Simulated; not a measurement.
Ir (fcc (Cu type)): measured values beside static-lattice DFT from the program (plane waves, PAW), each functional on its own relaxed cell.

Basis and source of the measured values:
- a, V: static lattice; 0 K; static lattice: zero-point anharmonic expansion removed; as given in Daniel Mejia-Rodriguez, S. B. Trickey, Physical review. B. (2018), arXiv:1807.09216
- B₀: static lattice; 0 K; corrected for temperature and zero-point phonon effects; as given in H. Levämäki, M. P. J. Punkkinen, K. Kokko et al., Physical Review B (2014), arXiv:1402.3671
- C11, C12, C44: temperature not stated; as given in Michael J. Mehl, Dimitrios A. Papaconstantopoulos, Physical review. B, Condensed matter (1996), arXiv:mtrl-th/9602003

| quantity | measured | LDA | PBE | PBEsol | r²SCAN |
|---|---|---|---|---|---|
| a (Å) | 3.831 | 3.811 | 3.870 | 3.830 | (withheld) |
| V (Å³/atom) | 14.06 | 13.84 | 14.49 | 14.05 | (withheld) |
| B₀ (GPa) | 365 | 405 | 348 | 387 | (withheld) |
| C11 (GPa) | 590 | 672 | – | 647 | (withheld) |
| C12 (GPa) | 249 | 272 | – | 257 | (withheld) |
| C44 (GPa) | 262 | 293 | – | 284 | (withheld) |

Problem. What belongs in the gaps?

Solution. 
- a (Å), r²SCAN: 3.845
- V (Å³/atom), r²SCAN: 14.21
- B₀ (GPa), r²SCAN: 378
- C11 (GPa), r²SCAN: 636
- C12 (GPa), r²SCAN: 250
- C44 (GPa), r²SCAN: 277

Errors where the measurement is reduced to the static lattice: a: LDA -0.5 %, PBE 1.0 %, PBEsol 0.0 %, r²SCAN 0.4 %; V: LDA -1.6 %, PBE 3.1 %, PBEsol -0.1 %, r²SCAN 1.1 %; B₀: LDA 10.9 %, PBE -4.8 %, PBEsol 5.9 %, r²SCAN 3.6 %.

Where the basis is not the static lattice, differences also hold thermal and zero-point effects, which the calculations leave out.

All cells were relaxed under the symmetry of their starts (and spin orders); stability against distortions was not tested throughout. Rows with no word on spin ran without spin polarisation. Scalar-relativistic: spin–orbit coupling is off unless named, which matters more the heavier the elements.

Potentials: the earlier of the program's two PAW sets. The files were generated under PBE; for other functionals the program regenerates the frozen cores, and for LDA and PBEsol the local potential too.

The program is a plane-wave DFT code.
